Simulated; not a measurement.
Rock-salt AgCl, relaxed (plane waves) with several semilocal functionals. Each gives its own volume and its own bulk modulus:

| level | V0 (Å³/atom) | bulk modulus B0 (GPa) | ln V0 | ln B0 |
|---|---|---|---|---|
| LDA | 19.186 | 69.4 | 2.9542 | 4.2399 |
| PBEsol | 20.206 | 56.5 | 3.0060 | 4.0342 |
| PBE-D3(BJ) | 20.917 | 50.2 | 3.0406 | 3.9160 |
| r²SCAN-D4 | 20.956 | 53.4 | 3.0424 | 3.9778 |
| PBE | 22.089 | 41.9 | 3.0951 | 3.7353 |
| revPBE | 23.420 | 32.5 | 3.1536 | 3.4812 |

Task: Fit a straight line to ln B0 against ln V0. What does it predict for r²SCAN, whose volume is 21.311 Å³/atom?

Result: With x = ln V0 and y = ln B0: means 3.04865 and 3.89740; Σ(Δx Δy) = -0.0900, Σ(Δx²) = 0.0240, so the slope is -3.75. At x = 3.0592 the line gives y = 3.89740 + (-3.75) × (3.0592 − 3.04865) = 3.8578, or 47.4 GPa. The run with r²SCAN gives 50.5 GPa, +6.5 % from the line. The rows used scatter about it by up to 5.9 %, while the largest value lies 114 % above the smallest. For comparison, PBE's own equation of state has B′ = 5.3, the slope −d ln B/d ln V at a fixed functional.

Measured: 44 GPa (measured, temperature not stated, not corrected to a static lattice, sources range from 44.0 to 53.5; as tabulated in Toher et al. (2017), arXiv:1611.05714).

The program's density-functional and Hartree–Fock values are scalar-relativistic unless marked +SOC, with PAW data made under PBE.

The program is a code for electronic structure.
